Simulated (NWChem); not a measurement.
# CH3N (methanimine): PBE0/def2-TZVPD

Aim: the vertical ionisation energy of CH3N (methanimine) at PBE0/def2-TZVPD, from 2 runs. 

Program for the calculation: NWChem 7.3.0.

**What was measured.**

NIST CCCBDB quotes, for the gas: dipole moment 2 D.

The results are compared with them further down.

### 1 The system as given

CH3N: 5 atoms, total charge 0, spin state singlet. SMILES: `C=N`. The shape is that of a PBE0-D4/def2-TZVP optimisation.

Bond lengths: C1–N2 1.261 Å, C1–H3 1.096 Å, C1–H4 1.092 Å, N2–H5 1.021 Å. Angles: C1–N2–H5 111.0°, N2–C1–H3 124.9°, N2–C1–H4 118.8°, H3–C1–H4 116.3°.

### 2 The energy at PBE0/def2-TZVPD

input.nw reads:

```
start input
title "CH3N"
memory 2200 mb
charge 0

geometry units angstroms noautosym nocenter noautoz
C       -0.037200      -0.386500       0.038000
N        0.623200       0.654300      -0.225900
H       -1.090200      -0.400600       0.342700
H        0.457500      -1.356900      -0.036200
H        0.046700       1.489800      -0.118600
end

basis spherical bse
* library def2-TZVPD
end

dft
xc pbe0
grid fine
convergence energy 1e-08
iterations 100
mulliken
noprint "final vectors analysis"
end

task dft energy
```

Started as:

```console
$ nwchem input.nw > input.out
```

The program printed:

```text
[...]
          Wavefunction type:  closed shell.
          No. of atoms     :     5
          No. of electrons :    16
[...]
          Charge           :     0
          Spin multiplicity:     1
[...]
          AO basis - number of functions:   101
[...]
              XC Information
              --------------
                         PBE0 Method XC Functional
                     Hartree-Fock (Exact) Exchange  0.250
          PerdewBurkeErnzerhof Exchange Functional  0.750
            Perdew 1991 LDA Correlation Functional  1.000 local
           PerdewBurkeErnz. Correlation Functional  1.000 non-local
[...]
 d= 0,ls=0.0,diis     1    -94.5099684965 -1.28D+02  7.73D-03  3.76D-01     1.2
[...]
 d= 0,ls=0.0,diis    10    -94.5509721682 -4.47D-10  1.61D-07  3.54D-10    10.5
         Total DFT energy =      -94.550972168156
      One electron energy =     -192.303992290341
           Coulomb energy =       77.993840811821
    Exchange-Corr. energy =      -13.292740269025
 Nuclear repulsion energy =       33.051919579389
[...]
      Total Density - Mulliken Population Analysis
     ---------------------------------------------
    Atom       Charge   Shell Charges
 -----------   ------   -------------------------------------------------------
    1 C    6     6.24   0.86  1.12  0.54  0.62  0.20  0.00  1.28  1.16  0.33  0.03  0.06  0.03  0.01
    2 N    7     7.37   0.82  1.15  0.58  0.85  0.29  0.08  1.48  1.51  0.57  0.01  0.04 -0.00  0.00
    3 H    1     0.80   0.27  0.49  0.00  0.02  0.02
    4 H    1     0.79   0.27  0.49 -0.01  0.02  0.02
    5 H    1     0.80   0.27  0.42  0.06  0.04  0.02
[...]
```

Run time: 11 s. Hardware: 1 thread of Intel Xeon 6975P-C (Granite Rapids), shared host; peak memory 0.12 GiB.

### 3 The doublet cation, same level

ch3n.nw reads:

```
start ch3n
title "CH3N"
memory total 2200 mb
charge 1
geometry units angstroms noautosym nocenter noautoz
   C     -0.037200    -0.386500     0.038000
   N      0.623200     0.654300    -0.225900
   H     -1.090200    -0.400600     0.342700
   H      0.457500    -1.356900    -0.036200
   H      0.046700     1.489800    -0.118600
end
basis spherical bse
   * library def2-TZVPD
end
dft
   xc pbe0
   mult 2
   grid fine
   convergence energy 1e-08
   maxiter 100
   mulliken
   print low
end
task dft energy
```

Started as:

```console
$ nwchem ch3n.nw > ch3n.out
```

The program printed:

```text
[...]
 d= 0,ls=0.0,diis     1    -94.0123721962 -1.27D+02  6.21D-03  3.47D-01     1.6
[...]
 d= 0,ls=0.0,diis    13    -94.1638229865 -1.14D-09  5.42D-08  6.76D-11    18.5
[...]
         Total DFT energy =      -94.163822986479
      One electron energy =     -186.832567605177
           Coulomb energy =       72.578706481987
    Exchange-Corr. energy =      -12.961881442678
 Nuclear repulsion energy =       33.051919579389
[...]
      Total Density - Mulliken Population Analysis
     ---------------------------------------------
    Atom       Charge   Shell Charges
 -----------   ------   -------------------------------------------------------
    1 C    6     6.04   0.86  1.12  0.56  0.67  0.16  0.00  1.26  1.14  0.19  0.02  0.05  0.00  0.01
    2 N    7     6.92   0.82  1.15  0.58  0.83  0.11 -0.01  1.47  1.47  0.42  0.01  0.04  0.02  0.00
    3 H    1     0.68   0.25  0.41 -0.01  0.02  0.00
    4 H    1     0.71   0.25  0.43 -0.01  0.02  0.01
    5 H    1     0.66   0.24  0.35  0.03  0.04  0.00
[...]
      <S2> =      0.7639 (Exact =     0.7500)
[...]
```

Wall time 19 s (1 thread of Intel Xeon 6975P-C (Granite Rapids), shared host); peak memory 0.12 GiB.

### 4 Summary of results

At PBE0/def2-TZVPD:

```
                                          quantity         value
                        singlet CH3N: total energy  -94.55097 Eh
                       singlet CH3N: dipole moment        2.01 D
                      doublet cation: total energy  -94.16382 Eh
                              doublet cation: ⟨S²⟩         0.764
vertical ionisation energy (to the doublet cation)     10.535 eV
```

Removing an electron at fixed nuclei costs 10.53 eV (243 kcal/mol). At PBE0/def2-TZVPD: Experiment gives 2.00 D for the dipole moment (NIST CCCBDB), so the computed value is within 0.01 D.
